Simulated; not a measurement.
**PH3O4: from a rough start to a minimum**

The task is to find a stationary geometry of PH3O4, then compute its harmonic vibrations to see whether it is a minimum and to get the zero-point energy and entropy.

The runs use an electronic-structure code, Gaussian basis; RKS PBE0-D4/def2-TZVP.

Plan: relaxation at PBE0-D4/def2-TZVP; harmonic vibrations at the same level.

1 further run of the same task is left out (set aside as unsound or not needed).

### 1 Starting geometry

SMILES `O=P(O)(O)O`, 8 atoms, charge 0, spin multiplicity 1.

Atoms are counted from 1 here; the program's logs count them from 0.

Bond lengths: O1–P2 1.465 Å, P2–O3 1.588 Å, P2–O4 1.588 Å, P2–O5 1.588 Å, O3–H6 0.955 Å, O4–H7 0.955 Å, O5–H8 0.955 Å. Angles: O1–P2–O3 115.5°, O1–P2–O4 115.3°, O1–P2–O5 115.4°, O3–P2–O4 102.9°, O3–P2–O5 102.9°, O4–P2–O5 103.0°, P2–O3–H6 109.6°, P2–O4–H7 109.3°, P2–O5–H8 109.3°.

As a file:

| atom | x (Å) | y (Å) | z (Å) |
| --- | --- | --- | --- |
| O1 | -1.2687 | 0.4415 | 0.8670 |
| P2 | -0.1062 | 0.0355 | 0.0741 |
| O3 | 1.2391 | -0.1737 | 0.8909 |
| O4 | 0.3263 | 1.0510 | -1.0677 |
| O5 | -0.2621 | -1.3372 | -0.7083 |
| H6 | 1.3012 | 0.4851 | 1.5789 |
| H7 | -0.4544 | 1.4432 | -1.4542 |
| H8 | -0.7752 | -1.9454 | -0.1806 |

The start is a GFN2-xTB geometry.

### 2 Geometry optimisation, PBE0-D4/def2-TZVP

Contents of in.yaml:

```yaml
crystal:
  periodic: [false, false, false]
  atoms:
    - {symbol: O, position_ang: [-1.268690, 0.441540, 0.866990]}
    - {symbol: P, position_ang: [-0.106220, 0.035450, 0.074070]}
    - {symbol: O, position_ang: [1.239130, -0.173680, 0.890880]}
    - {symbol: O, position_ang: [0.326350, 1.051030, -1.067750]}
    - {symbol: O, position_ang: [-0.262090, -1.337180, -0.708280]}
    - {symbol: H, position_ang: [1.301150, 0.485090, 1.578890]}
    - {symbol: H, position_ang: [-0.454390, 1.443190, -1.454170]}
    - {symbol: H, position_ang: [-0.775240, -1.945440, -0.180630]}
basis:
  gaussian: {orbitals: def2-TZVP}
hamiltonian: {xc: pbe0, dispersion: d4}
relax: {f_tol: 0.005, max_steps: 150}
```

The runs that follow: Vibrations by finite differences.

Q: Predict the results of all the runs planned. Wanted: point group; shift from the start; total energy; dispersion term; dipole moment; lowest, highest wavenumber; zero-point energy.

The runs gave:

```
                  quantity            value
               point group               C3
                     steps                7
shift from the start (rms)          0.025 Å
              total energy   -17521.5560 eV
           dispersion term         -134 meV
             dipole moment           0.35 D
lowest, highest wavenumber   167, 3871 cm⁻¹
         zero-point energy     129.5 kJ/mol
       entropy at 298.15 K  311.3 J/(mol K)
```

What this shows: The atoms moved 0.025 Å (rms) from the start; the bond that changed most is O3–H6, from 0.955 to 0.963 Å. No mode is imaginary: a true minimum at this level. The stiffest mode, 3871 cm⁻¹, is an O–H stretch, and 2 modes under 200 cm⁻¹ make the vibrational entropy uncertain. Harmonic hybrid wavenumbers usually lie a few per cent above measured fundamentals. The largest Mulliken charge, +0.80 e, sits on P2.

**Sources of the measured values.**

From “Photocatalytic hydrogen peroxide splitting on metal-free powders assisted by phosphoric acid as a stabilizer”, 2020, pmc:7341847, for a solution of H3O4P at 293 K: vibrational band 899.7 cm⁻¹.

Wall time of the runs with 8 atoms in the input: PBE0-D4/def2-TZVPP single point, 6 s; PBE0-D4/def2-TZVP relaxation, 51 s; PBE0-D4/def2-TZVP vibrational analysis, 3.8 min. They ran on 2 threads (processor not recorded). The times give a sense of scale, and aren't a controlled comparison. The program was a development build.
